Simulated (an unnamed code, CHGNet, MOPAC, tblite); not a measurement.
# Ladder of methods for the TO phonon frequency at X of zinc-blende CuI

Reference value: 141 cm⁻¹ (measured, 9 K, zero-point motion not removed; as tabulated in arXiv:2305.18931).

Problem. Put these levels in order of the TO phonon frequency at X that they give for zinc-blende CuI, smallest first: CHGNet-r²SCAN, GFN2-xTB (tblite, at an unrelaxed cell of 27.68 Å³/atom), PBE (unnamed code), PM7 semi-empirical Hartree-Fock (MOPAC), r²SCAN (unnamed code).

Solution. CHGNet-r²SCAN (91 cm⁻¹), PM7 semi-empirical Hartree-Fock (MOPAC) (128 cm⁻¹), PBE (133 cm⁻¹), r²SCAN (142 cm⁻¹), GFN2-xTB (153 cm⁻¹)

Unless a cell is named, each level is at its own relaxed cell (PM7 semi-empirical Hartree-Fock (MOPAC) 30.85, CHGNet-r²SCAN 27.21, PBE 28.08, r²SCAN 27.31 Å³/atom).

Differences against the reference: GFN2-xTB +8.5 %, PM7 semi-empirical Hartree-Fock (MOPAC) -9.2 %, CHGNet-r²SCAN -35 %, PBE -5.7 %, r²SCAN +0.7 %.

The measured value isn't corrected to a static lattice, so vibrations enter the comparison.  PM7 semi-empirical Hartree-Fock (MOPAC), GFN2-xTB: the method was fitted mainly to molecules. PM7 semi-empirical Hartree-Fock (MOPAC), GFN2-xTB: the run uses a supercell at the zone centre in place of a k mesh. GFN2-xTB gives imaginary frequencies elsewhere in the zone (down to 60i cm⁻¹), so zinc-blende CuI is dynamically unstable at this level and cell. Cutoffs and k meshes differ between the levels. The unnamed code's density-functional and Hartree–Fock values are scalar-relativistic unless marked +SOC, with PAW data made under PBE.

Machine-learned potentials (CHGNet-r²SCAN) are trained on DFT data: a solid inside that data is no test of them.

Differences are worked out from the printed values.
